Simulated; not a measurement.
# H₅OPSi: single points with varied inputs, part 2 of 2

Gaussian basis; the settings change from run to run.

### Step 6. SPW92/def2-SVP

Set apart from the defaults: a grid of angular degree 11.

File in.yaml:

```yaml
crystal:
  periodic: [false, false, false]
  atoms:
    - {symbol: Si, position_ang: [-0.741076, 0.921482, -0.518516]}
    - {symbol: O, position_ang: [0.508234, -0.112816, -0.217256]}
    - {symbol: P, position_ang: [0.707150, -1.143408, 1.049265]}
    - {symbol: H, position_ang: [-1.873473, 0.194858, -1.148770]}
    - {symbol: H, position_ang: [-0.224601, 1.949780, -1.450840]}
    - {symbol: H, position_ang: [-1.207065, 1.550045, 0.744921]}
    - {symbol: H, position_ang: [2.123630, -1.048667, 1.160062]}
    - {symbol: H, position_ang: [0.799402, -2.368472, 0.325234]}
basis:
  gaussian: {orbitals: def2-SVP, final_grid: {core_spheres: 5, valence_spheres: 4, degree: 11}}
hamiltonian: {xc: {name: SPW92}}
```

On the command line:

```bash
> dft run in.yaml --threads 2 --pin off --events-out ev --progress --plain --max-ram 4352MiB
```

Standard output:

```text
Functional definition: SPW92
  name "SPW92"
  cite "Dirac, Proc. Camb. Phil. Soc. 26, 376 (1930) doi:10.1017/S0305004100016108"
  cite "Slater, Phys. Rev. 81, 385 (1951) doi:10.1103/PhysRev.81.385"
  cite "Perdew & Wang, Phys. Rev. B 45, 13244 (1992) doi:10.1103/PhysRevB.45.13244"
  exchange = slater_x
  correlation = pw_c
836 factors; their error is unknown
mean field evaluation 1: about -19201.9037 eV, gradient 4.9e1 eV
mean field evaluation 2: about -19174.6062 eV, gradient 1.3e2 eV
mean field evaluation 4: about -19206.3237 eV, gradient 3.8e0 eV
mean field evaluation 8: about -19206.3637 eV, gradient 5.4e-2 eV
mean field evaluation 16: about -19206.3219 eV, gradient 1.8e-5 eV
mean field -19206.32186093 eV, -705.8193098765 hartree, gradient 1.8e-5 eV, S^2 0.000000; 0 other end points of the search recorded, 0 dependent functions left out
reference -19206.32186979 eV, -705.8193102021 hartree; 21, 21 occupied and 54, 54 virtual orbitals, 836 factors
Total energy: -19206.32186979 eV, -705.8193102021 hartree
```

It took 0.3 s on 2 threads of AMD EPYC 7B13, shared host.

### Step 7. LC-wPBE/ANO-RCC-VTZP

This run has charge -1, multiplicity 2, atoms shaken by 0.08 Å.

File in.yaml:

```yaml
crystal:
  periodic: [false, false, false]
  atoms:
    - {symbol: Si, position_ang: [-0.906516, 0.850557, -0.401683]}
    - {symbol: O, position_ang: [0.461980, -0.028129, -0.300465]}
    - {symbol: P, position_ang: [0.814988, -1.182040, 1.178274]}
    - {symbol: H, position_ang: [-1.871649, 0.074083, -1.130481]}
    - {symbol: H, position_ang: [-0.262211, 1.985856, -1.537073]}
    - {symbol: H, position_ang: [-1.265564, 1.530137, 0.760082]}
    - {symbol: H, position_ang: [2.115319, -0.966545, 1.269823]}
    - {symbol: H, position_ang: [0.669999, -2.299564, 0.387332]}
basis:
  gaussian: {orbitals: ANO-RCC-VTZP}
total_charge: -1
magnetization: {spin_polarized: true, initial_magnetization: 1}
hamiltonian: {xc: {name: LC-wPBE}}
```

Launched as before.

Standard output:

```text
Functional definition: LC-wPBE
  name "LC-wPBE"
  cite "Vydrov & Scuseria, J. Chem. Phys. 125, 234109 (2006) doi:10.1063/1.2409292"
  cite "Heyd & Scuseria, J. Chem. Phys. 120, 7274 (2004) doi:10.1063/1.1668634"
  cite "Ernzerhof & Perdew, J. Chem. Phys. 109, 3313 (1998) doi:10.1063/1.476928"
  cite "Perdew, Burke & Ernzerhof, Phys. Rev. Lett. 77, 3865 (1996) doi:10.1103/PhysRevLett.77.3865"
  parent pbe
  parameter omega = 0.4/bohr
  exchange = pbe_x_sr(omega) + exact_x_lr(omega)
  correlation = pbe_c
1189 factors; their error is unknown
465 factors; integrals over basis functions are off by at most 5.0e-5 eV
mean field evaluation 1: about -19328.6439 eV, gradient 1.5e1 eV
mean field evaluation 2: about -19329.1340 eV, gradient 1.5e1 eV
mean field evaluation 4: about -19329.9359 eV, gradient 9.7e-1 eV
mean field evaluation 8: about -19329.9712 eV, gradient 1.0e-1 eV
mean field evaluation 16: about -19329.9267 eV, gradient 2.3e-3 eV
mean field -19329.92670376 eV, -710.3617040682 hartree, gradient 1.1e-5 eV, S^2 0.756530; 2 other end points of the search recorded, 0 dependent functions left out
reference -19329.92670377 eV, -710.3617040687 hartree; 22, 21 occupied and 146, 147 virtual orbitals, 1189 factors
Total energy: -19329.92670377 eV, -710.3617040687 hartree
Relativity: scalar
```

Run time: 10 s. Hardware: 2 threads of AMD EPYC 7B13, shared host; peak memory 0.54 GiB.

⟨S²⟩ 0.757.

### Step 8. PBE/def2-TZVPD

Options: unrestricted orbitals.

File in.yaml:

```yaml
crystal:
  periodic: [false, false, false]
  atoms:
    - {symbol: Si, position_ang: [-0.741076, 0.921482, -0.518516]}
    - {symbol: O, position_ang: [0.508234, -0.112816, -0.217256]}
    - {symbol: P, position_ang: [0.707150, -1.143408, 1.049265]}
    - {symbol: H, position_ang: [-1.873473, 0.194858, -1.148770]}
    - {symbol: H, position_ang: [-0.224601, 1.949780, -1.450840]}
    - {symbol: H, position_ang: [-1.207065, 1.550045, 0.744921]}
    - {symbol: H, position_ang: [2.123630, -1.048667, 1.160062]}
    - {symbol: H, position_ang: [0.799402, -2.368472, 0.325234]}
basis:
  gaussian: {orbitals: def2-TZVPD}
magnetization: {spin_polarized: true, initial_magnetization: 0}
hamiltonian: {xc: {name: PBE}}
```

The command is unchanged.

Standard output:

```text
Functional definition: PBE
  name "PBE"
  cite "Perdew, Burke & Ernzerhof, Phys. Rev. Lett. 77, 3865 (1996) doi:10.1103/PhysRevLett.77.3865"
  parent pbe
  parameter kappa = 0.804
  parameter beta = 0.06672455060314922
  exchange = pbe_x(kappa = kappa, mu = beta*pi^2/3)
  correlation = pbe_c(beta = beta)
989 factors; their error is unknown
mean field evaluation 1: about -19280.4738 eV, gradient 4.1e1 eV
mean field evaluation 2: about -19239.7822 eV, gradient 1.1e2 eV
mean field evaluation 4: about -19286.2252 eV, gradient 3.9e0 eV
mean field evaluation 8: about -19286.3158 eV, gradient 5.8e-2 eV
mean field evaluation 16: about -19286.2954 eV, gradient 1.5e-5 eV
mean field -19286.29537230 eV, -708.7582822115 hartree, gradient 1.5e-5 eV, S^2 0.000000; 0 other end points of the search recorded, 0 dependent functions left out
reference -19286.29541904 eV, -708.7582839292 hartree; 21, 21 occupied and 150, 150 virtual orbitals, 989 factors
Total energy: -19286.29541904 eV, -708.7582839292 hartree
```

It took 3.2 s on 2 threads of AMD EPYC 7B13, shared host.

⟨S²⟩ 0.000.

### Step 9. SVWN5/6-31++G**

This run has multiplicity 3, restricted open-shell orbitals.

in.yaml, as its differences from that of step 8:

```diff
@@ -12,4 +12,5 @@
 basis:
-  gaussian: {orbitals: def2-TZVPD}
-magnetization: {spin_polarized: true, initial_magnetization: 0}
-hamiltonian: {xc: {name: PBE}}
+  gaussian: {orbitals: "6-31++G**"}
+magnetization: {spin_polarized: false, initial_magnetization: 2}
+hamiltonian: {xc: {name: SVWN5}}
+output: {forces: true}
```

Launched as before.

Standard output:

```text
Functional definition: SVWN5
  name "SVWN5"
  cite "Dirac, Proc. Camb. Phil. Soc. 26, 376 (1930) doi:10.1017/S0305004100016108"
  cite "Slater, Phys. Rev. 81, 385 (1951) doi:10.1103/PhysRev.81.385"
  cite "Vosko, Wilk & Nusair, Can. J. Phys. 58, 1200 (1980) doi:10.1139/p80-159"
  exchange = slater_x
  correlation = vwn5_c
947 factors; their error is unknown
mean field evaluation 1: about -19201.0844 eV, gradient 5.8e1 eV
mean field evaluation 2: about -19108.2760 eV, gradient 1.8e2 eV
mean field evaluation 4: about -19208.6320 eV, gradient 9.0e0 eV
mean field evaluation 8: about -19208.8914 eV, gradient 2.2e-1 eV
mean field evaluation 16: about -19208.8574 eV, gradient 5.6e-4 eV
mean field evaluation 32: about -19207.5600 eV, gradient 4.4e0 eV
mean field evaluation 64: about -19198.2117 eV, gradient 5.6e1 eV
mean field -19208.85735417 eV, -705.9124875345 hartree, gradient 3.7e-5 eV, S^2 2.000000; 6 other end points of the search recorded, 0 dependent functions left out
the calculation of the forces begins
reference -19208.85742673 eV, -705.9124902010 hartree; 22, 20 occupied and 73, 75 virtual orbitals, 947 factors
Total energy: -19208.85742673 eV, -705.9124902010 hartree
Atom 0 at    -0.741076     0.921482    -0.518516 Å, force    -1.377229     1.057153    -0.684478 eV/Å
Atom 1 at     0.508234    -0.112816    -0.217256 Å, force     0.961935     0.087934    -0.313249 eV/Å
Atom 2 at     0.707150    -1.143408     1.049265 Å, force     1.309720    -1.772217     0.400892 eV/Å
Atom 3 at    -1.873473     0.194858    -1.148770 Å, force    -0.186659    -0.089340    -0.066000 eV/Å
Atom 4 at    -0.224601     1.949780    -1.450840 Å, force     0.125211     0.137892    -0.121202 eV/Å
Atom 5 at    -1.207065     1.550045     0.744921 Å, force     0.003131     0.084192     0.199592 eV/Å
Atom 6 at     2.123630    -1.048667     1.160062 Å, force     0.147026     0.810866     0.571342 eV/Å
Atom 7 at     0.799402    -2.368472     0.325234 Å, force    -0.983134    -0.316480     0.013104 eV/Å
Dipole moment:     0.048546    -0.107030     0.109899 e Å
```

Run time: 2.5 s. Hardware: 2 threads of AMD EPYC 7B13, shared host.

Largest force 2.240 eV/Å, dipole 0.77 D.

### Step 10. PBE0-DH/def2-TZVP

This run has finite nuclei, relativity set to scalar.

in.yaml, as its differences from that of step 9:

```diff
@@ -12,5 +12,3 @@
 basis:
-  gaussian: {orbitals: "6-31++G**"}
-magnetization: {spin_polarized: false, initial_magnetization: 2}
-hamiltonian: {xc: {name: SVWN5}}
-output: {forces: true}
+  gaussian: {orbitals: def2-TZVP, nuclear_model: gaussian}
+hamiltonian: {xc: {name: PBE0-DH}, pseudopotentials: {relativity: scalar}}
```

The command is unchanged.

Standard output:

```text
Functional definition: PBE0-DH
  name "PBE0-DH"
  cite "Brémond & Adamo, J. Chem. Phys. 135, 024106 (2011) doi:10.1063/1.3604569"
  cite "Perdew, Burke & Ernzerhof, Phys. Rev. Lett. 77, 3865 (1996) doi:10.1103/PhysRevLett.77.3865"
  parameter a = 1/2
  parameter c = 1/8
  exchange = (1 - a)*pbe_x + a*exact_x
  correlation = (1 - c)*pbe_c + c*(mp2_os + mp2_ss)
884 factors; integrals over basis functions are off by at most 1.1e-3 eV
mean field evaluation 1: about -19318.0765 eV, gradient 4.0e1 eV
mean field evaluation 2: about -19318.1631 eV, gradient 4.1e1 eV
mean field evaluation 4: about -19320.8024 eV, gradient 2.9e0 eV
mean field evaluation 8: about -19320.8212 eV, gradient 7.2e-2 eV
mean field evaluation 16: about -19320.8213 eV, gradient 2.8e-5 eV
mean field -19320.82126185 eV, -710.0270852499 hartree, gradient 3.4e-6 eV, S^2 0.000000; 0 other end points of the search recorded, 0 dependent functions left out
11 core orbitals not correlated: weight in the atoms' cores, before any rotation towards them, 1.000 or more for the frozen orbitals, at most 0.000 for the correlated occupied ones
reference -19320.82128377 eV, -710.0270860554 hartree; 10, 10 occupied and 114, 114 virtual orbitals, 884 factors
second order -16.85807130 eV of doubles, -0.00000000 eV of singles
Total energy: -19322.92854268 eV, -710.1045263921 hartree
Relativity: scalar
```

Wall time 2.6 s (2 threads of AMD EPYC 7B13, shared host).

### Step 11. All runs side by side

```tsv
level	charge	multiplicity	geometry	functions	energy (eV)	time
wB97X/def2-TZVPD	-1	2	relaxed	171	-19295.323	33 s
wPBEh/pcseg-2	1	2	relaxed	168	-19279.763	16 s
revPBE0/def2-TZVPD	0	1	scaled	171	-19322.628	3 s
rPW86-PBE/6-31++G**	0	1	relaxed	95	-19315.535	9 s
SPW92/def2-SVP	0	1	relaxed	75	-19206.322	0.3 s
LC-wPBE/ANO-RCC-VTZP	-1	2	shaken	168	-19329.927	10 s
PBE/def2-TZVPD	0	1	relaxed	171	-19286.295	3.2 s
SVWN5/6-31++G**	0	3	relaxed	95	-19208.857	2.5 s
PBE0-DH/def2-TZVP	0	1	relaxed	135	-19322.929	2.6 s
```

### Step 12. Summary of results

The summary covers parts 1 to 2.

```
                                         quantity                   value
                                             runs                       9
                                         quickest   SPW92/def2-SVP, 0.3 s
                                          slowest  wB97X/def2-TZVPD, 33 s
spread of total energies, same state and geometry                116.6 eV
```

In words: wB97X/def2-TZVPD took 110 times as long as SPW92/def2-SVP. The jobs differ in tasks and options as well as level. Total energies at one charge and spin differ by 117 eV between levels, so only differences within one level mean anything. Some of these runs are scalar-relativistic and others not, which shifts the totals of all-electron atoms past neon by eV; core potentials, where a basis has them, take the core out of the total altogether. At the PBE0-D4/def2-TZVP geometry and in the same state, runs without warnings or point charges leave forces up to 1.46 eV/Å (rPW86-PBE/6-31++G**), against 4.6 eV/Å where the atoms were moved.
